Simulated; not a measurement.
# BS+ (singlet): inputs that go wrong

2 inputs are run for BS+ (singlet) as typed; the log has to tell whether the result can be used and what must change.

Method: the settings change from run to run; program: unnamed code, Gaussian basis.

### Step 1. The system

The geometry is a PBE0/def2-TZVP stationary point (not a proven minimum) of the parent state, kept for this charge and spin.

2 atoms, charge 1, spin multiplicity 1.

Atoms are counted from 1 here; the program's logs count them from 0.

Bond lengths: B1–S2 1.608 Å.

### Step 2. Try 1

The input, in.yaml:

```yaml
crystal:
  periodic: [false, false, false]
  atoms:
    - {symbol: B, position_ang: [0.000000, 0.000000, 0.000000]}
    - {symbol: S, position_ang: [0.000000, 0.000000, 1.607700]}
basis:
  gaussian: {orbitals: def2-TZVP}
total_charge: 1
correlation: {method: sc_nevpt2, electrons: outside_noble_gas, active_space: {window: {electrons: 2, orbitals: 2}, states: [{multiplicity: 1, irrep: E1u, weights: [1]}]}}
```

Started as:

```bash
$ dft run in.yaml --threads 1 --pin off --events-out ev --progress --plain --max-ram 2393MiB
```

The program printed:

```text
Functional definition: HF
  name "HF"
  cite "Fock, Z. Phys. 61, 126 (1930) doi:10.1007/BF01340294"
  parent pbe
  exchange = exact_x
  correlation = 0
771 factors; integrals over basis functions are off by at most 2.0e-7 eV
mean field evaluation 1: about -11473.5772 eV, gradient 2.9e1 eV
mean field evaluation 2: about -11473.5826 eV, gradient 2.9e1 eV
mean field evaluation 4: about -11476.5415 eV, gradient 2.3e0 eV
mean field evaluation 8: about -11476.6244 eV, gradient 1.8e-1 eV
mean field evaluation 16: about -11472.4999 eV, gradient 2.3e-1 eV
mean field evaluation 32: about -11472.4999 eV, gradient 2.3e-1 eV
mean field -11476.62489954 eV, -421.7581859224 hartree, gradient 4.2e-6 eV, S^2 0.000000; 3 other end points of the search recorded, 0 dependent functions left out; unrestricted orbitals would lower it
reference -11476.62489954 eV, -421.7581859224 hartree; 10, 10 occupied and 58, 58 virtual orbitals, 771 factors
Error: the irrep E1u is not accepted for these orbitals, which take A1, B1, B2, A2, or 1 to 4
```

Run time: 0.66 s. Hardware: 1 thread of Arm Neoverse V2, shared host.

Diagnosis: The run stopped with an error. The symmetry label isn't in the molecule's group. Fix: name an irrep that the log lists.

### Step 3. Try 2

The input, in.yaml:

```yaml
crystal:
  periodic: [false, false, false]
  atoms:
    - {symbol: B, position_ang: [0.000000, 0.000000, 0.000000]}
    - {symbol: S, position_ang: [0.000000, 0.000000, 1.607700]}
basis:
  gaussian: {orbitals: cc-pVTZ}
total_charge: 1
correlation: {method: sc_nevpt2, electrons: valence, active_space: {window: {electrons: 3, orbitals: 2}}}
accuracy: high
```

Launched as before.

The program printed:

```text
Functional definition: HF
  name "HF"
  cite "Fock, Z. Phys. 61, 126 (1930) doi:10.1007/BF01340294"
  parent pbe
  exchange = exact_x
  correlation = 0
881 factors; integrals over basis functions are off by at most 3.8e-9 eV
mean field evaluation 1: about -11473.6479 eV, gradient 2.9e1 eV
mean field evaluation 2: about -11473.6617 eV, gradient 2.9e1 eV
mean field evaluation 4: about -11476.6727 eV, gradient 2.2e0 eV
mean field evaluation 8: about -11476.7530 eV, gradient 1.7e-1 eV
mean field evaluation 16: about -11476.7535 eV, gradient 2.1e-8 eV
mean field evaluation 32: about -11476.4249 eV, gradient 5.6e0 eV
mean field -11476.75351431 eV, -421.7629124281 hartree, gradient 2.1e-8 eV, S^2 0.000000; 3 other end points of the search recorded, 0 dependent functions left out; unrestricted orbitals would lower it
reference -11476.75351431 eV, -421.7629124281 hartree; 10, 10 occupied and 54, 54 virtual orbitals, 881 factors
Error: 3 electrons in 2 orbitals form no window around the highest filled level of the reference
```

Run time: 0.78 s. Hardware: 1 thread of Arm Neoverse V2, shared host.

Diagnosis: The run stopped with an error. The active window can't be built from these electrons and orbitals. Fix: choose counts that fit the spin, the electrons and the basis.

### Step 4. How the runs ended

| try | level | ended | cause | time |
| --- | --- | --- | --- | --- |
| 1 | NEVPT2(2,2)/def2-TZVP | stopped by an error | the symmetry label isn't in the molecule's group | 0.66 s |
| 2 | NEVPT2(3,2)/cc-pVTZ | stopped by an error | the active window can't be built from these electrons and orbitals | 0.78 s |

2 stopped by an error.
